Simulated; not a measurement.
**SiNH2+ (singlet): correlated methods under varied settings**

What do other methods and options give for SiNH2+ (singlet) at this geometry, and how long do they take?

Computed with an electronic-structure code, Gaussian basis. Level: the settings change from run to run.

19 further runs of the same task are left out: 8 that didn't finish, 11 set aside as unsound or not needed.

### 1 The geometry

The geometry is a PBE0/def2-TZVP stationary point (not a proven minimum) of the parent state, kept for this charge and spin.

4 atoms, charge 1, spin multiplicity 1.

Atoms are counted from 1 here; the program's logs count them from 0.

Bond lengths: Si1–N2 1.638 Å, Si1–H3 1.482 Å, Si1–H4 1.482 Å. Angles: N2–Si1–H3 122.4°, N2–Si1–H4 122.4°, H3–Si1–H4 115.2°.

### 2 CCSD on RHF/def2-mTZVP

Contents of in.yaml:

```yaml
crystal:
  periodic: [false, false, false]
  atoms:
    - {symbol: Si, position_ang: [0.000000, 0.000000, 0.483733]}
    - {symbol: N, position_ang: [0.000000, 0.000000, -1.153819]}
    - {symbol: H, position_ang: [0.000000, 1.251593, 1.277509]}
    - {symbol: H, position_ang: [0.000000, -1.251594, 1.277509]}
basis:
  gaussian: {orbitals: def2-mTZVP}
total_charge: 1
magnetization: {spin_polarized: false}
correlation: {method: ccsd, electrons: outside_noble_gas}
accuracy: high
scf: {lower_state_search: off}
```

The run is started by

```
$ dft run in.yaml --threads 1 --pin off --events-out ev --progress --plain --max-ram 2393MiB
```

The log of the run (excerpt; [...] marks lines left out):

```text
Functional definition: HF
  name "HF"
  cite "Fock, Z. Phys. 61, 126 (1930) doi:10.1007/BF01340294"
  parent pbe
[...]
845 factors; integrals over basis functions are off by at most 3.9e-9 eV
[...]
mean field -9363.22777308 eV, -344.0922740368 hartree, gradient 3.3e-8 eV, S^2 0.000000; 0 other end points of the search recorded, 0 dependent functions left out
6 core orbitals not correlated: weight in the atoms' cores, before any rotation towards them, 1.000 or more for the frozen orbitals, at most 0.000 for the correlated occupied ones
reference -9363.22777308 eV, -344.0922740368 hartree; 5, 5 occupied and 36, 36 virtual orbitals, 845 factors
second order -5.15846795 eV of doubles, -0.00000000 eV of singles
cycle   1  -5.78307350 eV  change   -6.2e-1 eV  update   9.2e-2
[...]
cycle  32  -6.31172937 eV  change  -1.5e-11 eV  update  7.6e-10
Total energy: -9369.53950244 eV, -344.3242258128 hartree
Checks for a lower state left out: stability, starts, cluster_reference, orbital_swaps, neighbouring_geometries, increment
```

It took 0.9 s on 1 thread of Arm Neoverse V1, shared host.

From the report: correlation -6.3117 eV; T1 0.042; largest double amplitude 0.10.

### 3 CCSD on RHF/def2-mTZVP

in.yaml: that of step 2 with these lines changed.

```diff
@@ -11,4 +11,3 @@
 magnetization: {spin_polarized: false}
-correlation: {method: ccsd, electrons: outside_noble_gas}
-accuracy: high
-scf: {lower_state_search: off}
+correlation: {method: ccsd, electrons: outside_noble_gas, diis_vectors: 2}
+output: {forces: true}
```

Same command.

The log of the run (excerpt; [...] marks lines left out):

```text
Functional definition: HF
  name "HF"
  cite "Fock, Z. Phys. 61, 126 (1930) doi:10.1007/BF01340294"
  parent pbe
[...]
410 factors; integrals over basis functions are off by at most 1.3e-3 eV
[...]
mean field -9363.22775761 eV, -344.0922734683 hartree, gradient 1.5e-6 eV, S^2 0.000000; 7 other end points of the search recorded, 0 dependent functions left out; unrestricted orbitals would lower it
[...]
determinant -9363.22775761 eV, -344.0922734683 hartree, with singles and doubles -9369.52850482 eV, -344.3238216577 hartree
determinant -9361.86769632 eV, -344.0422921378 hartree, with singles and doubles -9367.81473014 eV, -344.2608415997 hartree
unrestricted determinant -9364.39718573 eV, -344.1352491593 hartree, S^2 0.9748
6 core orbitals not correlated: weight in the atoms' cores, before any rotation towards them, 1.000 or more for the frozen orbitals, at most 0.000 for the correlated occupied ones
reference -9363.22775761 eV, -344.0922734683 hartree; 5, 5 occupied and 36, 36 virtual orbitals, 410 factors
second order -5.15843539 eV of doubles, -0.00000000 eV of singles
cycle   1  -6.27858464 eV  change   -1.3e-1 eV  update   2.1e-2
[...]
cycle  21  -6.31172444 eV  change   -4.3e-7 eV  update   4.6e-7
[...]
Total energy: -9369.53948205 eV, -344.3242250632 hartree
Atom 0 at     0.000000     0.000000     0.483733 Å, force    -0.000000     0.000000     2.919457 eV/Å
Atom 1 at     0.000000     0.000000    -1.153819 Å, force    -0.000000     0.000000    -2.153181 eV/Å
Atom 2 at     0.000000     1.251593     1.277509 Å, force     0.000000     0.301651    -0.383138 eV/Å
Atom 3 at     0.000000    -1.251594     1.277509 Å, force     0.000000    -0.301651    -0.383138 eV/Å
Dipole moment:     0.000000     0.000000     0.611038 e Å
```

Wall time 1.8 s (1 thread of Arm Neoverse V1, shared host).

From the report: correlation -6.3117 eV; T1 0.042; largest double amplitude 0.10.

### 4 BCCD on RHF/cc-pVDZ

in.yaml: that of step 3 with these lines changed.

```diff
@@ -8,6 +8,6 @@
 basis:
-  gaussian: {orbitals: def2-mTZVP}
+  gaussian: {orbitals: cc-pVDZ}
 total_charge: 1
 magnetization: {spin_polarized: false}
-correlation: {method: ccsd, electrons: outside_noble_gas, diis_vectors: 2}
-output: {forces: true}
+hamiltonian: {pseudopotentials: {relativity: none}}
+correlation: {method: bccd, electrons: outside_noble_gas}
```

The command is unchanged.

The log of the run (excerpt; [...] marks lines left out):

```text
Functional definition: HF
  name "HF"
  cite "Fock, Z. Phys. 61, 126 (1930) doi:10.1007/BF01340294"
  parent pbe
[...]
405 factors; integrals over basis functions are off by at most 1.2e-3 eV
[...]
mean field -9362.82738962 eV, -344.0775602161 hartree, gradient 1.5e-6 eV, S^2 0.000000; 8 other end points of the search recorded, 0 dependent functions left out; unrestricted orbitals would lower it
determinant -9362.82738962 eV, -344.0775602161 hartree, with singles and doubles -9369.34922474 eV, -344.3172332361 hartree
determinant -9361.41985216 eV, -344.0258341686 hartree, with singles and doubles -9367.58549796 eV, -344.2524174725 hartree
unrestricted determinant -9363.96757530 eV, -344.1194612671 hartree, S^2 0.9726
6 core orbitals not correlated: weight in the atoms' cores, before any rotation towards them, 1.000 or more for the frozen orbitals, at most 0.000 for the correlated occupied ones
reference -9362.82738962 eV, -344.0775602161 hartree; 5, 5 occupied and 31, 31 virtual orbitals, 405 factors
second order -5.28239949 eV of doubles, -0.00000000 eV of singles
cycle   1  -6.49259836 eV  change    2.9e-2 eV  update   1.6e-2
[...]
cycle  12  -6.49289422 eV  change   -6.2e-6 eV  update   6.4e-6
Total energy: -9369.32028384 eV, -344.3161696778 hartree
```

It took 1.1 s on 1 thread of Arm Neoverse V1, shared host.

From the report: correlation -6.4929 eV; largest double amplitude 0.10.

### 5 BCCD/cc-pVDZ

in.yaml: that of step 4 with these lines changed.

```diff
@@ -10,4 +10,5 @@
 total_charge: 1
-magnetization: {spin_polarized: false}
-hamiltonian: {pseudopotentials: {relativity: none}}
+magnetization: {spin_polarized: true, initial_magnetization: 0}
+hamiltonian: {xc: {name: r2SCAN}}
 correlation: {method: bccd, electrons: outside_noble_gas}
+output: {forces: true}
```

Same command.

The log of the run (excerpt; [...] marks lines left out):

```text
Functional definition: r2SCAN
  name "r2SCAN"
  cite "Furness, Kaplan, Ning, Perdew & Sun, J. Phys. Chem. Lett. 11, 8208 (2020) doi:10.1021/acs.jpclett.0c02405"
  cite "Furness, Kaplan, Ning, Perdew & Sun, J. Phys. Chem. Lett. 11, 9248 (2020) doi:10.1021/acs.jpclett.0c03077"
  parent r2scan
[...]
405 factors; integrals over basis functions are off by at most 1.2e-3 eV
[...]
mean field -9384.83681524 eV, -344.8863916892 hartree, gradient 1.7e-6 eV, S^2 0.899691; 12 other end points of the search recorded, 0 dependent functions left out
6 core orbitals not correlated: weight in the atoms' cores, before any rotation towards them, 1.000 or more for the frozen orbitals, at most 0.000 for the correlated occupied ones
reference -9363.34093519 eV, -344.0964326677 hartree; 5, 5 occupied and 31, 31 virtual orbitals, 405 factors
second order -5.26971843 eV of doubles, -0.35709766 eV of singles
cycle   1  -5.97765551 eV  change   -3.5e-1 eV  update   8.2e-2
[...]
cycle  24  -6.38032669 eV  change   -2.9e-8 eV  update   1.2e-7
WARN: the results are in doubt because among natural orbitals full CI differs from the method by +0.510 eV
[...]
Total energy: -9369.72126188 eV, -344.3309053488 hartree
Atom 0 at     0.000000     0.000000     0.483733 Å, force    -0.000000     0.000000     5.318133 eV/Å
Atom 1 at     0.000000     0.000000    -1.153819 Å, force     0.000000    -0.000000    -4.692990 eV/Å
Atom 2 at     0.000000     1.251593     1.277509 Å, force    -0.000000     0.145599    -0.312571 eV/Å
Atom 3 at     0.000000    -1.251594     1.277509 Å, force     0.000000    -0.145599    -0.312571 eV/Å
Dipole moment:     0.000000     0.000000     0.570034 e Å
In doubt: among natural orbitals full CI differs from the method by +0.510 eV
```

Wall time 26 s (1 thread of Arm Neoverse V1, shared host).

From the report: ⟨S²⟩ of the determinant 0.900 (pure singlet: 0.00); correlation -6.3803 eV; largest double amplitude 0.09. The determinant is far from a pure spin state, so its energy mixes those of several spin states (harmless only where they are near-degenerate, as at dissociation). Mind the lines of doubt at the end of the log.

### 6 CCSDT on RHF/cc-pVDZ

in.yaml: that of step 5 with these lines changed.

```diff
@@ -10,5 +10,6 @@
 total_charge: 1
-magnetization: {spin_polarized: true, initial_magnetization: 0}
-hamiltonian: {xc: {name: r2SCAN}}
-correlation: {method: bccd, electrons: outside_noble_gas}
+magnetization: {spin_polarized: false}
+hamiltonian: {pseudopotentials: {relativity: none}}
+correlation: {method: ccsdt, electrons: outside_noble_gas, diis_vectors: 2}
+scf: {lower_state_search: full}
 output: {forces: true}
```

Same command.

The log of the run (excerpt; [...] marks lines left out):

```text
Functional definition: HF
  name "HF"
  cite "Fock, Z. Phys. 61, 126 (1930) doi:10.1007/BF01340294"
  parent pbe
[...]
775 factors; integrals over basis functions are off by at most 2.2e-7 eV
[...]
mean field -9362.82746241 eV, -344.0775628912 hartree, gradient 1.5e-6 eV, S^2 0.000000; 7 other end points of the search recorded, 0 dependent functions left out; unrestricted orbitals would lower it
determinant -9362.82746241 eV, -344.0775628912 hartree, with singles and doubles -9369.34929099 eV, -344.3172356707 hartree
determinant -9361.41992148 eV, -344.0258367161 hartree, with singles and doubles -9367.58556002 eV, -344.2524197533 hartree
unrestricted determinant -9363.96764832 eV, -344.1194639507 hartree, S^2 0.9726
6 core orbitals not correlated: weight in the atoms' cores, before any rotation towards them, 1.000 or more for the frozen orbitals, at most 0.000 for the correlated occupied ones
reference -9362.82746241 eV, -344.0775628912 hartree; 5, 5 occupied and 31, 31 virtual orbitals, 775 factors
second order -5.28243135 eV of doubles, -0.00000000 eV of singles
cycle   1  -6.00270335 eV  change   -7.2e-1 eV  update   1.0e-1
[...]
cycle  58  -6.82500802 eV  change   -2.1e-7 eV  update   3.6e-7
[...]
Total energy: -9369.65247043 eV, -344.3283773099 hartree
Atom 0 at     0.000000     0.000000     0.483733 Å, force    -0.000000    -0.000000     3.385943 eV/Å
Atom 1 at     0.000000     0.000000    -1.153819 Å, force    -0.000000     0.000000    -2.893595 eV/Å
Atom 2 at     0.000000     1.251593     1.277509 Å, force    -0.000000     0.419227    -0.246174 eV/Å
Atom 3 at     0.000000    -1.251594     1.277509 Å, force     0.000000    -0.419227    -0.246174 eV/Å
Dipole moment:     0.000000     0.000000     0.583003 e Å
```

It took 32 s on 1 thread of Arm Neoverse V1, shared host.

From the report: correlation -6.8250 eV; T1 0.047; largest double amplitude 0.14.

### 7 CCSDT(Q) on RHF/cc-pVDZ

in.yaml: that of step 6 with these lines changed.

```diff
@@ -11,5 +11,4 @@
 magnetization: {spin_polarized: false}
-hamiltonian: {pseudopotentials: {relativity: none}}
-correlation: {method: ccsdt, electrons: outside_noble_gas, diis_vectors: 2}
-scf: {lower_state_search: full}
+correlation: {method: ccsdt_q, electrons: outside_noble_gas}
+scf: {lower_state_search: off}
 output: {forces: true}
```

Same command.

The log of the run (excerpt; [...] marks lines left out):

```text
Functional definition: HF
  name "HF"
  cite "Fock, Z. Phys. 61, 126 (1930) doi:10.1007/BF01340294"
  parent pbe
[...]
775 factors; integrals over basis functions are off by at most 2.2e-7 eV
[...]
mean field -9362.82746241 eV, -344.0775628912 hartree, gradient 1.5e-6 eV, S^2 0.000000; 0 other end points of the search recorded, 0 dependent functions left out; unrestricted orbitals would lower it
6 core orbitals not correlated: weight in the atoms' cores, before any rotation towards them, 1.000 or more for the frozen orbitals, at most 0.000 for the correlated occupied ones
reference -9362.82746241 eV, -344.0775628912 hartree; 5, 5 occupied and 31, 31 virtual orbitals, 775 factors
second order -5.28243135 eV of doubles, -0.00000000 eV of singles
cycle   1  -6.00270335 eV  change   -7.2e-1 eV  update   1.0e-1
[...]
cycle  27  -6.82500788 eV  change   -1.1e-7 eV  update   4.8e-7
perturbative correction -0.03037697 eV, -0.0011163330 hartree
[...]
Total energy: -9369.68284726 eV, -344.3294936377 hartree
Atom 0 at     0.000000     0.000000     0.483733 Å, force    -0.000000    -0.000000     3.351244 eV/Å
Atom 1 at     0.000000     0.000000    -1.153819 Å, force     0.000000     0.000000    -2.903858 eV/Å
Atom 2 at     0.000000     1.251593     1.277509 Å, force    -0.000000     0.433359    -0.223693 eV/Å
Atom 3 at     0.000000    -1.251594     1.277509 Å, force     0.000000    -0.433359    -0.223693 eV/Å
Dipole moment:     0.000000     0.000000     0.585659 e Å
Checks for a lower state left out: starts, cluster_reference, orbital_swaps, neighbouring_geometries, increment
```

It took 64 s on 1 thread of Arm Neoverse V1, shared host; peak memory 0.58 GiB.

From the report: correlation -6.8554 eV; T1 0.047; largest double amplitude 0.14.

### 8 All runs side by side

 † marks a result that the program doubts.

```tsv
level	correlated	functions	energy (eV)	time
CCSD on RHF/def2-mTZVP	outside noble gas	47	-9369.5395	0.9 s
CCSD on RHF/def2-mTZVP	outside noble gas	47	-9369.5395	1.8 s
BCCD on RHF/cc-pVDZ	outside noble gas	42	-9369.3203	1.1 s
BCCD/cc-pVDZ (on r2SCAN orbitals) †	outside noble gas	42	-9369.7213	26 s
CCSDT on RHF/cc-pVDZ	outside noble gas	42	-9369.6525	32 s
CCSDT(Q) on RHF/cc-pVDZ	outside noble gas	42	-9369.6828	64 s
```

### 9 Results

| quantity | value |
| --- | --- |
| runs | 6 |
| quickest | CCSD on RHF/def2-mTZVP, 0.9 s |
| slowest | CCSDT(Q) on RHF/cc-pVDZ, 64 s |

What this shows: Total energies in different bases, with other cores or another treatment of relativity can't be set against each other. CCSDT(Q) on RHF/cc-pVDZ took 71 times as long as CCSD on RHF/def2-mTZVP; the jobs differ in more than the method.
